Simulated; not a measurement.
How well does each level of theory give the band gap of rock-salt NaBr?

Reference value: 7.1 eV (measured, temperature not stated, no zero-point or thermal correction; as tabulated in Aguado et al. (1998), arXiv:cond-mat/9809176).

```json
[
 {"level (code)": "LDA+SOC", "value (eV)": "[?]", "cell (Å³/atom)": "26.64"},
 {"level (code)": "BLYP", "value (eV)": "4.20 (direct)", "cell (Å³/atom)": "26.64"},
 {"level (code)": "PBEsol+SOC", "value (eV)": "3.83 (direct)", "cell (Å³/atom)": "26.64"},
 {"level (code)": "RPBE", "value (eV)": "4.45 (direct)", "cell (Å³/atom)": "26.64"},
 {"level (code)": "PBE-D3(BJ)", "value (eV)": "4.27", "cell (Å³/atom)": "25.65"},
 {"level (code)": "rVV10", "value (eV)": "3.88", "cell (Å³/atom)": "26.27"},
 {"level (code)": "r²SCAN+SOC", "value (eV)": "[?]", "cell (Å³/atom)": "26.64"},
 {"level (code)": "r²SCAN+rVV10", "value (eV)": "4.99", "cell (Å³/atom)": "25.64"},
 {"level (code)": "B3LYP (VWN-RPA form)", "value (eV)": "[?]", "cell (Å³/atom)": "26.64"},
 {"level (code)": "r²SCAN0", "value (eV)": "6.51 (direct)", "cell (Å³/atom)": "26.64"},
 {"level (code)": "Hartree–Fock", "value (eV)": "12.13 (direct)", "cell (Å³/atom)": "26.64"},
 {"level (code)": "G0W0@PBE+SOC", "value (eV)": "[?]", "cell (Å³/atom)": "26.65"}
]
```

Task: Fill in the missing entries.

Result: 
- LDA+SOC, value (eV): 3.61 (direct)
- r²SCAN+SOC, value (eV): 4.78 (direct)
- B3LYP (VWN-RPA form), value (eV): 5.70 (direct)
- G0W0@PBE+SOC, value (eV): 6.59

Differences against the reference: LDA+SOC -3.49 eV, BLYP -2.90 eV, PBEsol+SOC -3.27 eV, RPBE -2.65 eV, PBE-D3(BJ) -2.83 eV, rVV10 -3.22 eV, r²SCAN+SOC -2.32 eV, r²SCAN+rVV10 -2.11 eV, B3LYP (VWN-RPA form) -1.40 eV, r²SCAN0 -0.59 eV, Hartree–Fock +5.03 eV, G0W0@PBE+SOC -0.51 eV.

Of the ranked levels G0W0@PBE+SOC (-0.51 eV) comes nearest. Among them Hartree–Fock (+5.03 eV) misses by most.

Density-functional gaps are differences of (generalised) Kohn–Sham levels of a static lattice; semilocal ones lie below quasiparticle gaps as a rule. Measured gaps hold zero-point and thermal shifts unless a correction is named. Levels without +SOC have no spin–orbit coupling; where heavier elements are present it shifts gaps, mostly down, and can invert bands.  PBE-D3(BJ), rVV10, r²SCAN+rVV10: the gap is read on the k mesh or supercell of the run alone and can be too large. G0W0@PBE+SOC: spin–orbit coupling enters as the shift of the gap found with a semilocal functional. Values are at the measured cell; PBE-D3(BJ) at the level's own relaxed cell; rVV10 at the level's own relaxed cell; r²SCAN+rVV10 at the level's own relaxed cell. Cutoffs and k meshes differ between the levels. The program's density-functional and Hartree–Fock values are scalar-relativistic unless marked +SOC, with PAW data made under PBE.

Differences are worked out from the printed values.
